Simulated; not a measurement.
**BCl2Br (BBrCl₂): Born-Oppenheimer dynamics**

Aim: follow BCl2Br (BBrCl₂) for 15 steps at constant energy (700 K) and see how far bonds stretch and how energy moves between motion and potential.

Computed with an electronic-structure code, Gaussian basis. Level: BLYP/def2-SVP with D3(BJ) with three-body dispersion.

### 1 The relaxed structure

The structure was relaxed beforehand with B3LYP-D4/def2-SVP.

4 atoms, charge 0, spin multiplicity 1.

Atoms are counted from 1 here; the program's logs count them from 0.

Bond lengths: B1–Cl2 1.749 Å, B1–Cl3 1.749 Å, B1–Br4 1.914 Å. Angles: Cl2–B1–Cl3 120.0°, Cl2–B1–Br4 120.0°, Cl3–B1–Br4 120.0°.

Geometry (Å):

```mol
BBrCl2
  3D, bonds by distance, orders not assigned

  4  3  0  0  0  0  0  0  0  0999 V2000
    0.0210    0.0351    0.0004 B   0  0
    1.7696    0.0088    0.0235 Cl  0  0
   -0.8295    1.5633   -0.0058 Cl  0  0
   -0.9612   -1.6073   -0.0181 Br  0  0
  1  2  8  0
  1  3  8  0
  1  4  8  0
M  END
```

### 2 Dynamics

The input, in.yaml:

```yaml
crystal:
  periodic: [false, false, false]
  atoms:
    - {symbol: B, position_ang: [0.021012, 0.035138, 0.000441]}
    - {symbol: Cl, position_ang: [1.769595, 0.008838, 0.023542]}
    - {symbol: Cl, position_ang: [-0.829457, 1.563347, -0.005840]}
    - {symbol: Br, position_ang: [-0.961160, -1.607333, -0.018134]}
basis:
  gaussian: {orbitals: def2-SVP}
hamiltonian: {xc: {name: BLYP}, dispersion: d3bjatm}
md: {timestep: 0.5 fs, n_steps: 15, ensemble: nve, temperature: 700, initial_velocities: maxwell_boltzmann, seed: 157}
scf: {omitted_lower_state_checks: [starts]}
```

Launch:

```console
$ dft run in.yaml --threads 2 --pin off --events-out ev --progress --plain --max-ram 4352MiB
```

The log of the run, cut to the lines that bear on the results:

```text
Functional definition: BLYP
  name "BLYP"
  cite "Becke, Phys. Rev. A 38, 3098 (1988) doi:10.1103/PhysRevA.38.3098"
  cite "Lee, Yang & Parr, Phys. Rev. B 37, 785 (1988) doi:10.1103/PhysRevB.37.785"
[...]
889 factors; their error is unknown
[...]
mean field -95754.29835449 eV, -3518.9055599330 hartree, gradient 5.0e-5 eV, S^2 0.000000; 0 other end points of the search recorded, 0 dependent functions left out
[...]
reference -95754.29863400 eV, -3518.9055702048 hartree; 37, 37 occupied and 45, 45 virtual orbitals, 889 factors
md step     0: t =     0.00 fs  T =   700.0 K  F+E_penalty+E_count = -95754.61049772 eV  E_kin = 0.180964 eV  conserved = -95754.42953372 eV  (22 SCF iters)
[...]
md step     4: t =     2.00 fs  T =   717.1 K  F+E_penalty+E_count = -95754.61492120 eV  E_kin = 0.185387 eV  conserved = -95754.42953460 eV  (25 SCF iters)
[...]
md step     8: t =     4.00 fs  T =   705.3 K  F+E_penalty+E_count = -95754.61185616 eV  E_kin = 0.182324 eV  conserved = -95754.42953255 eV  (25 SCF iters)
[...]
md step    12: t =     6.00 fs  T =   666.1 K  F+E_penalty+E_count = -95754.60173803 eV  E_kin = 0.172210 eV  conserved = -95754.42952814 eV  (25 SCF iters)
[...]
md step    14: t =     7.00 fs  T =   637.6 K  F+E_penalty+E_count = -95754.59434742 eV  E_kin = 0.164822 eV  conserved = -95754.42952518 eV  (26 SCF iters)
[...]
md step    15: t =     7.50 fs  T =   621.3 K  F+E_penalty+E_count = -95754.59014427 eV  E_kin = 0.160621 eV  conserved = -95754.42952356 eV  (11 SCF iters)
Total energy: -95754.59042564 eV, -3518.9162933498 hartree
Atom 0 at     0.014834     0.060523     0.044561 Å, force     0.142398    -0.075017    -0.319772 eV/Å
Atom 1 at     1.796814    -0.011860     0.019222 Å, force    -0.521117     0.191592     0.105796 eV/Å
Atom 2 at    -0.855822     1.610654    -0.010649 Å, force     0.311969    -0.440232     0.113304 eV/Å
Atom 3 at    -0.960703    -1.622572    -0.020053 Å, force     0.066750     0.323656     0.100672 eV/Å
Dipole moment:     0.000810     0.020852     0.007141 e Å
Checks for a lower state left out: starts
```

Wall time 17 s (2 threads of Arm Neoverse V1, shared host).

### 3 Frames and traces

Step by step, with energies from the first frame:

```csv
time (fs),T (K),potential (meV),conserved (meV),B1–Cl2 (Å)
0.0,700,0.0,0.00,1.749
0.5,707,-1.8,0.00,1.751
1.0,712,-3.1,0.00,1.754
1.5,716,-4.0,0.00,1.756
2.0,717,-4.4,0.00,1.758
2.5,717,-4.4,0.00,1.761
3.0,715,-3.8,0.00,1.763
3.5,711,-2.8,0.00,1.766
4.0,705,-1.4,0.00,1.768
4.5,698,0.5,0.00,1.770
5.0,689,2.9,0.00,1.773
5.5,678,5.6,0.00,1.775
6.0,666,8.8,0.01,1.777
6.5,653,12.3,0.01,1.779
7.0,638,16.2,0.01,1.782
7.5,621,20.4,0.01,1.784
```

Positions (Å) and forces (eV/Å) at 7.5 fs:

```xyz
4

B     0.015    0.061    0.045    0.142   -0.075   -0.320
Cl    1.797   -0.012    0.019   -0.521    0.192    0.106
Cl   -0.856    1.611   -0.011    0.312   -0.440    0.113
Br   -0.961   -1.623   -0.020    0.067    0.324    0.101
```

### 4 Outcome

| quantity | value |
| --- | --- |
| length | 15 steps of 0.5 fs |
| temperature, first and last frame | 700, 621 K |
| temperature, second half | mean 668 K, from 621 to 705 K |
| swing of the potential | 25 meV |
| largest change of the conserved energy | 0.01 meV |
| range of B1–Cl2 | 1.749 to 1.784 Å |

What this shows: The conserved energy moves by 0.01 meV, 0.0 % of the potential's swing, so the step is short enough for this stretch. B1–Cl2 swings most, by 0.03 Å; no bond breaks. A run of 8 fs gives no averages.
